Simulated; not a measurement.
According to LDA (plane waves, PAW), K2O in the anti-fluorite structure (Fm-3m) relaxes to a = 6.183 Å. K has 4 nearest neighbours from 2.68 Å (tetrahedral); O has 8 nearest neighbours from 2.68 Å (cubic). Its formation energy from the elements is -1192 meV/atom, with no fitted shifts.

The Kohn–Sham gap is 2.01 eV (indirect). The valence maximum lies at X and the conduction minimum at Γ. The electron mass is 0.39 mₑ (isotropic).

The bulk modulus is 38.0 GPa. The relaxed-ion elastic constants in GPa are C11 = 75.0, C12 = 19.5, C44 = 11.3. The elastic constants imply a Debye temperature near 306 K. Perturbation theory gives ε∞ = 3.23. Letting the ions move raises it to ε0 = 7.87. Born charges are K +1.01, O -2.01 e. The phonon dispersion is stable (no imaginary branch). Without the LO–TO term the highest mode at Γ lies at 234 cm^-1.

Measured, for comparison: a (Å) 6.440 [temperature not stated; as given in Syrotyuk, Shved, Condensed Matter Physics (2015), arXiv:1510.06546] against 6.183; ΔH_f (eV/atom) -1.25 [room temperature; 298 K; as given in arXiv:1811.08952] against -1.19. The calculation is for a static lattice.

Symmetry was held in the LDA relaxation. The references are the lowest solids computed at this level, not always the standard phases (solids in place of the gases).

Potentials: the later of the program's two PAW sets.
